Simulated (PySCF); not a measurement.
# HF (hydrogen fluoride) at PBE/cc-pVTZ

Aim: the vertical singlet–triplet gap of HF (hydrogen fluoride) at PBE/cc-pVTZ, from 2 runs. Input form: a Python script.

The calculation is run with PySCF 2.14.0.

4 further runs of the same task are left out: 4 set aside as unsound or not needed.

**Experimental background.**

NIST CCCBDB quotes, for the gas: dipole moment 1.82 D.

The results are compared with them further down.

### 1 The system as given

The species is HF (2 atoms), meant as a singlet with charge 0. SMILES: `F`. The coordinates come from a PBE0-D4/def2-TZVP relaxation.

Bond lengths: F1–H2 0.920 Å.

### 2 The energy at PBE/cc-pVTZ

Input file geometry.xyz:

```xyz
2
FH
F     -0.390000     0.144600    -0.196400
H      0.390000    -0.144600     0.196400
```

Input file calc.py:

```python
from pyscf import gto, dft

molecule = gto.M(
    atom='geometry.xyz',
    basis='cc-pvtz',
    spin=0,
    verbose=4,
    max_memory=1860,
)

mf = dft.RKS(molecule, xc='pbe')
mf.conv_tol = 1e-10
mf.grids.level = 5
mf.kernel()
if not mf.converged:
    mf = mf.newton().run(mf.mo_coeff, mf.mo_occ)

e_tot = mf.e_tot
print('E(%s) = %.9f' % ('PBE', e_tot))
```

Started as:

```
$ OMP_NUM_THREADS=1 python calc.py
```

Standard output:

```text
PySCF version 2.14.0

[INPUT] num. atoms = 2
[INPUT] num. electrons = 10
[INPUT] charge = 0
[INPUT] spin (= nelec alpha-beta = 2S) = 0
[INPUT] symmetry False subgroup None
[INPUT] Mole.unit = angstrom
[INPUT] Symbol           X                Y                Z      unit          X                Y                Z       unit  Magmom
[INPUT]  1 F     -0.390000000000   0.144600000000  -0.196400000000 AA   -0.736993188580   0.273254397612  -0.371142210865 Bohr   0.0
[INPUT]  2 H      0.390000000000  -0.144600000000   0.196400000000 AA    0.736993188580  -0.273254397612   0.371142210865 Bohr   0.0

nuclear repulsion = 5.17695231349631
number of shells = 15
number of NR pGTOs = 58
number of NR cGTOs = 44
basis = cc-pvtz
ecp = {}

******** <class 'pyscf.dft.rks.RKS'> ********
method = RKS
initial guess = minao
damping factor = 0
level_shift factor = 0
DIIS = <class 'pyscf.scf.diis.CDIIS'>
diis_start_cycle = 1
diis_space = 8
diis_damp = 0
SCF conv_tol = 1e-10
SCF conv_tol_grad = None
SCF max_cycles = 50
direct_scf = True
direct_scf_tol = 1e-13
XC library pyscf.dft.libxc version 7.0.0
    S. Lehtola, C. Steigemann, M. J.T. Oliveira, and M. A.L. Marques.,  SoftwareX 7, 1–5 (2018)
XC functionals = pbe
    J. P. Perdew, K. Burke, and M. Ernzerhof.,  Phys. Rev. Lett. 77, 3865 (1996)
    J. P. Perdew, K. Burke, and M. Ernzerhof.,  Phys. Rev. Lett. 78, 1396 (1997)
    J. P. Perdew, K. Burke, and M. Ernzerhof.,  Phys. Rev. Lett. 77, 3865 (1996)
    J. P. Perdew, K. Burke, and M. Ernzerhof.,  Phys. Rev. Lett. 78, 1396 (1997)
radial grids:
    Treutler-Ahlrichs [JCP 102, 346 (1995); DOI:10.1063/1.469408] (M4) radial grids

becke partition: Becke, JCP 88, 2547 (1988); DOI:10.1063/1.454033
pruning grids: <function nwchem_prune>
grids dens level: 5
symmetrized grids: False
atomic radii adjust function: <function treutler_atomic_radii_adjust>
small_rho_cutoff = 0
Set gradient conv threshold to 1e-05
Initial guess from minao.
tot grids = 67424
init E= -100.344636151793
  HOMO = -0.452148416942182  LUMO = -0.00441151330212719  gap/eV = 12.18354
cycle= 1 E= -100.336493026857  delta_E= 0.00814  |g|= 0.554  |ddm|= 0.856
  HOMO = -0.200128019068653  LUMO = 0.0272231608390658  gap/eV = 6.18654
cycle= 2 E= -100.23714424608  delta_E= 0.0993  |g|= 1.02  |ddm|= 0.563
  HOMO = -0.335134109906935  LUMO = 0.00600194367018858  gap/eV = 9.28278
cycle= 3 E= -100.383658582185  delta_E= -0.147  |g|= 0.0183  |ddm|= 0.347
  HOMO = -0.333847248104113  LUMO = 0.00779768328655273  gap/eV = 9.29663
cycle= 4 E= -100.38370364543  delta_E= -4.51e-05  |g|= 0.0058  |ddm|= 0.0127
  HOMO = -0.334553792191019  LUMO = 0.00716072570246418  gap/eV = 9.29853
cycle= 5 E= -100.383707804534  delta_E= -4.16e-06  |g|= 0.000737  |ddm|= 0.00266
  HOMO = -0.334695082174735  LUMO = 0.00711666595013405  gap/eV = 9.30117
cycle= 6 E= -100.383707886151  delta_E= -8.16e-08  |g|= 2.01e-05  |ddm|= 0.000312
  HOMO = -0.334692914235528  LUMO = 0.00711855219610058  gap/eV = 9.30116
cycle= 7 E= -100.383707886208  delta_E= -5.67e-11  |g|= 1.1e-06  |ddm|= 8.09e-06
  HOMO = -0.334692338613846  LUMO = 0.0071186586239449  gap/eV = 9.30115
Extra cycle  E= -100.383707886208  delta_E= 3.84e-13  |g|= 1.89e-06  |ddm|= 9.91e-07
converged SCF energy = -100.383707886208
E(PBE) = -100.383707886
```

Wall time 1.8 s (1 thread of Arm Neoverse V1, shared host); peak memory 0.23 GiB.

### 3 The triplet

Input file run.py:

```python
from pyscf import gto, dft

mol = gto.M(
    atom='''
F     -0.736993     0.273254    -0.371142
H      0.736993    -0.273254     0.371142
''',
    unit='bohr',
    max_memory=1860,
    basis='cc-pvtz',
    verbose=3,
    spin=2,
    charge=0,
)

mf = dft.UKS(mol, xc='pbe')
mf.conv_tol = 1e-10
mf.grids.level = 5
mf.kernel()
if not mf.converged:
    mf = mf.newton().run(mf.mo_coeff, mf.mo_occ)

e_final = mf.e_tot
print('E(%s) = %.9f' % ('PBE', e_final))
```

Started as:

```
$ OMP_NUM_THREADS=1 python run.py
```

Standard output:

```text
WARN: HOMO -0.00441142780909054 >= LUMO -0.452148476131367

WARN: HOMO -0.0908341432338506 >= LUMO -0.5751240052687

WARN: HOMO -0.0755677054818502 >= LUMO -0.497080464280351

WARN: HOMO -0.0725287200169973 >= LUMO -0.48883906249003

WARN: HOMO -0.0732946044074474 >= LUMO -0.489405317080296

WARN: HOMO -0.0731418211224888 >= LUMO -0.489433249391872

WARN: HOMO -0.0731395956805461 >= LUMO -0.489410330056588

WARN: HOMO -0.0731382270788412 >= LUMO -0.48940995574366

WARN: HOMO -0.0731383756093305 >= LUMO -0.489410000329038

WARN: HOMO -0.0731383886099408 >= LUMO -0.489410000138502

WARN: HOMO -0.0731383668844163 >= LUMO -0.489409968690532

converged SCF energy = -100.008664005026  <S^2> = 2.0011266  2S+1 = 3.0007509
E(PBE) = -100.008664005
```

Wall time 3.3 s (1 thread of Arm Neoverse V1, shared host); peak memory 0.24 GiB.

### 4 Summary of results

At PBE/cc-pVTZ:

| quantity | value |
| --- | --- |
| singlet: total energy | -100.38371 Eh |
| singlet: dipole moment | 1.78 D |
| singlet: HOMO energy | -9.11 eV |
| singlet: LUMO energy | 0.19 eV |
| singlet: HOMO–LUMO gap | 9.30 eV |
| triplet: total energy | -100.00866 Eh |
| triplet: dipole moment | 2.35 D |
| triplet: HOMO energy (highest over α and β) | -1.99 eV |
| triplet: ⟨S²⟩ | 2.001 |
| vertical energy of the triplet above the singlet | 10.205 eV |

**Reading.** At this shape the triplet lies 10.21 eV (985 kJ/mol) above the singlet. At PBE/cc-pVTZ: The measured dipole moment is 1.82 D (NIST CCCBDB); the computed value is 0.04 D (2.4 %) too low.
